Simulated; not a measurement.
GaSb:
Space group F-43m (No. 216); a = b = c = 6.1120 Å, α = β = γ = 90.00°

```tsv
atom	site	symmetry	x	y	z
Ga	4a	-43m	0.0000	0.0000	0.0000
Sb	4d	-43m	0.7500	0.7500	0.7500
```
(The calculation used a cell of 2 atoms; values per cell refer to that cell.)

Relaxed with PBEsol.

**Question.** Which orbitals make up the states near the Fermi level in DFT-PBEsol with PAW potentials?

**Answer.** Within 0.5 eV of the Fermi level: Sb 5p 70 %, Ga 4p 25 %. Projections are on Löwdin-orthogonalised atomic valence shells; empty p or d shells of many metals are not among them.

**Question.** Tabulate the density of states.

**Answer.** States/eV per cell of 2 atoms, in 0.25 eV bins, energy from the Fermi level.

```csv
E (eV),total,Sb 5p,Ga 4p,Ga 4s
-7.85,0.00,0.00,0.00,0.00
-7.60,0.00,0.00,0.00,0.00
-7.35,0.00,0.00,0.00,0.00
-7.10,0.00,0.00,0.00,0.00
-6.85,0.20,0.08,0.00,0.12
-6.60,1.22,0.47,0.03,0.67
-6.35,1.84,0.70,0.19,0.81
-6.10,1.01,0.38,0.11,0.41
-5.85,0.70,0.26,0.08,0.27
-5.60,0.53,0.20,0.06,0.20
-5.35,0.43,0.16,0.05,0.15
-5.10,0.35,0.13,0.04,0.12
-4.85,0.30,0.11,0.03,0.10
-4.60,0.25,0.09,0.03,0.08
-4.35,0.21,0.08,0.02,0.07
-4.10,0.18,0.07,0.02,0.06
-3.85,0.18,0.07,0.03,0.05
-3.60,1.22,0.66,0.47,0.05
-3.35,1.34,0.73,0.51,0.06
-3.10,1.19,0.64,0.44,0.06
-2.85,1.31,0.72,0.49,0.06
-2.60,1.69,0.95,0.64,0.06
-2.35,1.68,0.97,0.62,0.05
-2.10,1.59,0.94,0.58,0.04
-1.85,1.51,0.91,0.53,0.04
-1.60,1.42,0.88,0.49,0.03
-1.35,1.36,0.87,0.45,0.02
-1.10,0.98,0.64,0.31,0.01
-0.85,0.60,0.40,0.18,0.01
-0.60,0.40,0.28,0.11,0.00
-0.35,0.24,0.17,0.06,0.00
-0.10,0.06,0.05,0.01,0.00
0.15,0.00,0.00,0.00,0.00
0.40,0.02,0.00,0.00,0.01
0.65,0.12,0.03,0.03,0.04
0.90,0.39,0.12,0.08,0.11
1.15,0.81,0.26,0.19,0.21
1.40,1.26,0.41,0.34,0.29
1.65,2.08,0.73,0.55,0.46
1.90,1.68,0.58,0.46,0.35
2.15,1.08,0.37,0.29,0.21
2.40,0.81,0.26,0.24,0.14
2.65,1.08,0.24,0.47,0.12
2.90,1.01,0.22,0.50,0.09
3.15,0.98,0.22,0.53,0.06
3.40,1.83,0.45,0.99,0.07
3.65,1.82,0.47,0.94,0.06
3.90,1.36,0.37,0.69,0.05
4.15,1.23,0.35,0.59,0.05
4.40,1.60,0.45,0.69,0.05
4.65,1.78,0.48,0.74,0.05
```

Symmetry was held in the PBEsol relaxation; phonons on a q-mesh show no instability. The measured gap is 0.84 eV (E0, Γ; static lattice; as given in arXiv:2302.06325), which this level misses. Scalar-relativistic: spin–orbit coupling is off unless named, which matters more the heavier the elements.

Potentials: the earlier of the program's two PAW sets. The files were generated under PBE; for other functionals the program regenerates the frozen cores, and for LDA and PBEsol the local potential too.
